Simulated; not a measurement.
# Cyclo-(H2SiCH2)2 (C₂H₈Si₂): a spread of methods and bases

Aim: run cyclo-(H2SiCH2)2 (C₂H₈Si₂) under a spread of inputs, and see what each costs and gives.

The runs use an electronic-structure code, Gaussian basis; the settings change from run to run.

### 1 The molecule

The structure was relaxed beforehand with PBE-D4/def2-SVP.

12 atoms, charge 0, spin multiplicity 1.

Atoms are counted from 1 here; the program's logs count them from 0.

Bond lengths: Si1–H2 1.507 Å, Si1–H3 1.507 Å, Si1–C4 1.919 Å, Si1–C8 1.919 Å, C4–Si5 1.919 Å, C4–H9 1.109 Å, C4–H10 1.109 Å, Si5–H6 1.507 Å, Si5–H7 1.507 Å, Si5–C8 1.919 Å, C8–H11 1.109 Å, C8–H12 1.109 Å. Angles: H2–Si1–H3 108.7°, H2–Si1–C4 113.8°, H2–Si1–C8 113.8°, H3–Si1–C4 113.9°, H3–Si1–C8 113.9°, C4–Si1–C8 92.1°, Si1–C4–Si5 87.9°, Si1–C4–H9 115.0°, Si1–C4–H10 115.1°, Si5–C4–H9 115.0°, Si5–C4–H10 115.1°, H9–C4–H10 108.0°, C4–Si5–H6 113.9°, C4–Si5–H7 113.8°, C4–Si5–C8 92.1°, H6–Si5–H7 108.7°, H6–Si5–C8 113.9°, H7–Si5–C8 113.8° and more.

### 2 revPBE/STO-3G

Set apart from the defaults: high accuracy.

Input file in.yaml:

```yaml
crystal:
  periodic: [false, false, false]
  atoms:
    - {symbol: Si, position_ang: [0.710422, -0.534089, 0.992291]}
    - {symbol: H, position_ang: [1.950131, 0.065617, 1.604592]}
    - {symbol: H, position_ang: [0.408717, -1.836430, 1.688259]}
    - {symbol: C, position_ang: [0.779210, -0.673245, -0.920238]}
    - {symbol: Si, position_ang: [-0.709497, 0.535231, -0.992341]}
    - {symbol: H, position_ang: [-1.949565, -0.060477, -1.607847]}
    - {symbol: H, position_ang: [-0.403671, 1.838195, -1.685297]}
    - {symbol: C, position_ang: [-0.780380, 0.671807, 0.920299]}
    - {symbol: H, position_ang: [0.579877, -1.686418, -1.323550]}
    - {symbol: H, position_ang: [1.712473, -0.296589, -1.384990]}
    - {symbol: H, position_ang: [-0.584407, 1.684711, 1.325865]}
    - {symbol: H, position_ang: [-1.713310, 0.291698, 1.382957]}
basis:
  gaussian: {orbitals: STO-3G}
hamiltonian: {xc: {name: revPBE}}
accuracy: high
scf: {omitted_lower_state_checks: [starts]}
output: {forces: true}
```

Command:

```sh
$ dft run in.yaml --threads 4 --pin off --events-out ev --progress --plain --max-ram 3916MiB
```

Output (excerpt; [...] marks lines left out):

```text
Functional definition: revPBE
  name "revPBE"
  cite "Zhang & Yang, Phys. Rev. Lett. 80, 890 (1998) doi:10.1103/PhysRevLett.80.890"
  cite "Perdew, Burke & Ernzerhof, Phys. Rev. Lett. 77, 3865 (1996) doi:10.1103/PhysRevLett.77.3865"
[...]
795 factors; integrals over basis functions are off by at most 9.0e-9 eV
[...]
mean field -17748.11853910 eV, -652.2313262051 hartree, gradient 3.3e-8 eV, S^2 0.000000; 0 other end points of the search recorded, 0 dependent functions left out
[...]
reference -17748.11854232 eV, -652.2313263235 hartree; 24, 24 occupied and 12, 12 virtual orbitals, 795 factors
Total energy: -17748.11854232 eV, -652.2313263235 hartree
Atom 0 at     0.710422    -0.534089     0.992291 Å, force     0.652743    -0.489165     0.910434 eV/Å
Atom 1 at     1.950131     0.065617     1.604592 Å, force    -0.787221    -0.403893    -0.372007 eV/Å
Atom 2 at     0.408717    -1.836430     1.688259 Å, force     0.214793     0.832594    -0.426241 eV/Å
Atom 3 at     0.779210    -0.673245    -0.920238 Å, force    -0.255634     0.217399     0.299964 eV/Å
Atom 4 at    -0.709497     0.535231    -0.992341 Å, force    -0.650266     0.492125    -0.910494 eV/Å
Atom 5 at    -1.949565    -0.060477    -1.607847 Å, force     0.787424     0.401367     0.373966 eV/Å
Atom 6 at    -0.403671     1.838195    -1.685297 Å, force    -0.217395    -0.832950     0.424367 eV/Å
Atom 7 at    -0.780380     0.671807     0.920299 Å, force     0.253876    -0.219520    -0.299890 eV/Å
Atom 8 at     0.579877    -1.686418    -1.323550 Å, force     0.000550     0.191001     0.102622 eV/Å
Atom 9 at     1.712473    -0.296589    -1.384990 Å, force    -0.182215    -0.031880     0.113130 eV/Å
Atom 10 at    -0.584407     1.684711     1.325865 Å, force     0.000971    -0.190551    -0.103430 eV/Å
Atom 11 at    -1.713310     0.291698     1.382957 Å, force     0.182373     0.033473    -0.112422 eV/Å
Dipole moment:    -0.000152    -0.000184     0.000006 e Å
Checks for a lower state left out: starts
```

Run time: 2.6 s. Hardware: 4 threads of Intel Xeon at 2.50GHz, shared host.

Largest force 1.222 eV/Å, dipole 0.00 D.

### 3 rPW86-PBE/cc-pVDZ

Set apart from the defaults: D3(BJ) with three-body dispersion.

Edit in.yaml of step 2 so:

```diff
@@ -16,6 +16,4 @@
 basis:
-  gaussian: {orbitals: STO-3G}
-hamiltonian: {xc: {name: revPBE}}
-accuracy: high
-scf: {omitted_lower_state_checks: [starts]}
+  gaussian: {orbitals: cc-pVDZ}
+hamiltonian: {xc: {name: rPW86-PBE}, dispersion: d3bjatm}
 output: {forces: true}
```

The command is unchanged.

Output (excerpt; [...] marks lines left out):

```text
Functional definition: rPW86-PBE
  name "rPW86-PBE"
  cite "Murray, Lee & Langreth, J. Chem. Theory Comput. 5, 2754 (2009) doi:10.1021/ct900365q"
  cite "Perdew, Burke & Ernzerhof, Phys. Rev. Lett. 77, 3865 (1996) doi:10.1103/PhysRevLett.77.3865"
  parent pbe
[...]
1300 factors; their error is unknown
[...]
mean field -17980.68870601 eV, -660.7781221974 hartree, gradient 7.4e-5 eV, S^2 0.000000; 0 other end points of the search recorded, 0 dependent functions left out
[...]
reference -17980.68881991 eV, -660.7781263832 hartree; 24, 24 occupied and 80, 80 virtual orbitals, 1300 factors
Total energy: -17980.97893696 eV, -660.7887879879 hartree
Atom 0 at     0.710422    -0.534089     0.992291 Å, force     0.181675    -0.136232     0.253408 eV/Å
Atom 1 at     1.950131     0.065617     1.604592 Å, force     0.027131     0.012827     0.013563 eV/Å
Atom 2 at     0.408717    -1.836430     1.688259 Å, force    -0.006368    -0.028346     0.015431 eV/Å
Atom 3 at     0.779210    -0.673245    -0.920238 Å, force     0.184146    -0.160121    -0.218081 eV/Å
Atom 4 at    -0.709497     0.535231    -0.992341 Å, force    -0.181036     0.136945    -0.253398 eV/Å
Atom 5 at    -1.949565    -0.060477    -1.607847 Å, force    -0.027115    -0.012737    -0.013651 eV/Å
Atom 6 at    -0.403671     1.838195    -1.685297 Å, force     0.006453     0.028433    -0.015377 eV/Å
Atom 7 at    -0.780380     0.671807     0.920299 Å, force    -0.184908     0.159213     0.218109 eV/Å
Atom 8 at     0.579877    -1.686418    -1.323550 Å, force     0.008208     0.082501     0.038641 eV/Å
Atom 9 at     1.712473    -0.296589    -1.384990 Å, force    -0.077557    -0.022370     0.043403 eV/Å
Atom 10 at    -0.584407     1.684711     1.325865 Å, force    -0.008023    -0.082627    -0.038812 eV/Å
Atom 11 at    -1.713310     0.291698     1.382957 Å, force     0.077393     0.022514    -0.043238 eV/Å
Dipole moment:    -0.000367    -0.000447     0.000018 e Å
```

Run time: 4.4 s. Hardware: 4 threads of Intel Xeon at 2.50GHz, shared host.

Largest force 0.340 eV/Å, dipole 0.00 D.

### 4 PBE/6-31G

This run has atoms shaken by 0.03 Å, D4 dispersion.

Input file in.yaml:

```yaml
crystal:
  periodic: [false, false, false]
  atoms:
    - {symbol: Si, position_ang: [0.765680, -0.531826, 0.960359]}
    - {symbol: H, position_ang: [1.955624, 0.089087, 1.617632]}
    - {symbol: H, position_ang: [0.405722, -1.819334, 1.664782]}
    - {symbol: C, position_ang: [0.803227, -0.635207, -0.928305]}
    - {symbol: Si, position_ang: [-0.692925, 0.500387, -0.963998]}
    - {symbol: H, position_ang: [-1.960902, -0.077201, -1.585017]}
    - {symbol: H, position_ang: [-0.412927, 1.838842, -1.620975]}
    - {symbol: C, position_ang: [-0.780180, 0.663505, 0.920795]}
    - {symbol: H, position_ang: [0.582790, -1.691332, -1.335179]}
    - {symbol: H, position_ang: [1.742230, -0.278361, -1.391605]}
    - {symbol: H, position_ang: [-0.590205, 1.697969, 1.385840]}
    - {symbol: H, position_ang: [-1.720793, 0.275579, 1.405476]}
basis:
  gaussian: {orbitals: 6-31G}
hamiltonian: {xc: {name: PBE}, dispersion: d4}
scf: {omitted_lower_state_checks: [starts]}
output: {forces: true}
```

Launched as before.

Output (excerpt; [...] marks lines left out):

```text
Functional definition: PBE
  name "PBE"
  cite "Perdew, Burke & Ernzerhof, Phys. Rev. Lett. 77, 3865 (1996) doi:10.1103/PhysRevLett.77.3865"
  parent pbe
[...]
790 factors; integrals over basis functions are off by at most 2.0e-4 eV
[...]
mean field -17944.90410139 eV, -659.4630622331 hartree, gradient 1.8e-5 eV, S^2 0.000000; 0 other end points of the search recorded, 0 dependent functions left out
[...]
reference -17944.90413690 eV, -659.4630635384 hartree; 24, 24 occupied and 36, 36 virtual orbitals, 790 factors
Total energy: -17945.18592750 eV, -659.4734191518 hartree
Atom 0 at     0.765680    -0.531826     0.960359 Å, force    -0.356498    -0.157764     1.353069 eV/Å
Atom 1 at     1.955624     0.089087     1.617632 Å, force     0.374763     0.077314     0.108165 eV/Å
Atom 2 at     0.405722    -1.819334     1.664782 Å, force     0.140740    -0.176093     0.019144 eV/Å
Atom 3 at     0.803227    -0.635207    -0.928305 Å, force     0.617255    -2.028981    -1.155921 eV/Å
Atom 4 at    -0.692925     0.500387    -0.963998 Å, force    -1.222115     1.242608    -1.167035 eV/Å
Atom 5 at    -1.960902    -0.077201    -1.585017 Å, force     0.154005    -0.028969    -0.008496 eV/Å
Atom 6 at    -0.412927     1.838842    -1.620975 Å, force    -0.006046     0.004000    -0.141189 eV/Å
Atom 7 at    -0.780180     0.663505     0.920795 Å, force    -0.347837     0.847467     1.639472 eV/Å
Atom 8 at     0.582790    -1.691332    -1.335179 Å, force     0.372511     1.293892     0.491456 eV/Å
Atom 9 at     1.742230    -0.278361    -1.391605 Å, force    -0.274764    -0.018414    -0.031612 eV/Å
Atom 10 at    -0.590205     1.697969     1.385840 Å, force    -0.169324    -1.179532    -0.761154 eV/Å
Atom 11 at    -1.720793     0.275579     1.405476 Å, force     0.717311     0.124472    -0.345899 eV/Å
Dipole moment:     0.063876    -0.053002    -0.007872 e Å
Checks for a lower state left out: starts
```

Wall time 1.8 s (4 threads of Intel Xeon at 2.50GHz, shared host).

Largest force 2.415 eV/Å, dipole 0.40 D.

### 5 RPA/6-31++G**

This run has atoms shaken by 0.08 Å, a point charge of -1.00 e beside it.

Input file in.yaml:

```yaml
crystal:
  periodic: [false, false, false]
  atoms:
    - {symbol: Si, position_ang: [0.767139, -0.614765, 1.061617]}
    - {symbol: H, position_ang: [1.836335, 0.069821, 1.594503]}
    - {symbol: H, position_ang: [0.535343, -1.867554, 1.818907]}
    - {symbol: C, position_ang: [0.728925, -0.644283, -1.065056]}
    - {symbol: Si, position_ang: [-0.701482, 0.548865, -1.036954]}
    - {symbol: H, position_ang: [-1.984134, -0.112862, -1.711841]}
    - {symbol: H, position_ang: [-0.520343, 2.083816, -1.583646]}
    - {symbol: C, position_ang: [-0.644548, 0.658414, 1.019762]}
    - {symbol: H, position_ang: [0.696617, -1.680217, -1.136693]}
    - {symbol: H, position_ang: [1.715366, -0.318197, -1.308572]}
    - {symbol: H, position_ang: [-0.525614, 1.767664, 1.306275]}
    - {symbol: H, position_ang: [-1.842583, 0.224819, 1.379404]}
basis:
  gaussian: {orbitals: "6-31++G**", point_charges: [{charge: -1.00, position_ang: [5.755, -0.424, 0.286]}]}
hamiltonian: {xc: {name: HSE06}}
correlation: {method: rpa}
scf: {omitted_lower_state_checks: [starts]}
```

Launched as before.

Output (excerpt; [...] marks lines left out):

```text
Functional definition: HSE06
  name "HSE06"
  cite "Heyd, Scuseria & Ernzerhof, J. Chem. Phys. 118, 8207 (2003) doi:10.1063/1.1564060"
  cite "Krukau, Vydrov, Izmaylov & Scuseria, J. Chem. Phys. 125, 224106 (2006) doi:10.1063/1.2404663"
  cite "Heyd & Scuseria, J. Chem. Phys. 120, 7274 (2004) doi:10.1063/1.1668634"
  cite "Ernzerhof & Perdew, J. Chem. Phys. 109, 3313 (1998) doi:10.1063/1.476928"
  cite "Perdew, Burke & Ernzerhof, Phys. Rev. Lett. 77, 3865 (1996) doi:10.1103/PhysRevLett.77.3865"
  parent pbe
[...]
  # The whole range is PBE's own exchange, as in plane waves. The composition of these papers is wPBEh.
[...]
1180 factors; integrals over basis functions are off by at most 1.1e-3 eV
150 factors; integrals over basis functions are off by at most 1.2e-6 eV
[...]
mean field -17947.35860666 eV, -659.5532636382 hartree, gradient 6.9e-6 eV, S^2 0.000000; 0 other end points of the search recorded, 0 dependent functions left out
12 core orbitals not correlated: weight in the atoms' cores, before any rotation towards them, 1.000 or more for the frozen orbitals, at most 0.000 for the correlated occupied ones
reference -17908.72791482 eV, -658.1336118979 hartree; 12, 12 occupied and 108, 108 virtual orbitals, 1180 factors
Total energy: -17930.51544702 eV, -658.9342889380 hartree
Checks for a lower state left out: starts
```

It took 4.8 s on 4 threads of Intel Xeon at 2.50GHz, shared host.

### 6 The runs in one table

```csv
level,charge,multiplicity,geometry,functions,energy (eV),time
revPBE/STO-3G,0,1,relaxed,36,-17748.119,2.6 s
rPW86-PBE/cc-pVDZ,0,1,relaxed,104,-17980.979,4.4 s
PBE/6-31G,0,1,shaken,60,-17945.186,1.8 s
RPA/6-31++G**,0,1,"shaken, point charge",132,-17930.515,4.8 s
```

### 7 Results

| quantity | value |
| --- | --- |
| runs | 4 |
| quickest | PBE/6-31G, 1.8 s |
| slowest | RPA/6-31++G**, 4.8 s |
| spread of total energies, same state and geometry | 232.9 eV |
| dipole, same state and geometry | 0.00 to 0.00 D |

What this shows: RPA/6-31++G** took 3 times as long as PBE/6-31G. The jobs differ in tasks and options as well as level. Total energies at one charge and spin differ by 233 eV between levels, so only differences within one level mean anything. At the PBE-D4/def2-SVP geometry and in the same state, runs without warnings or point charges leave forces up to 1.22 eV/Å (revPBE/STO-3G), against 2.4 eV/Å where the atoms were moved.
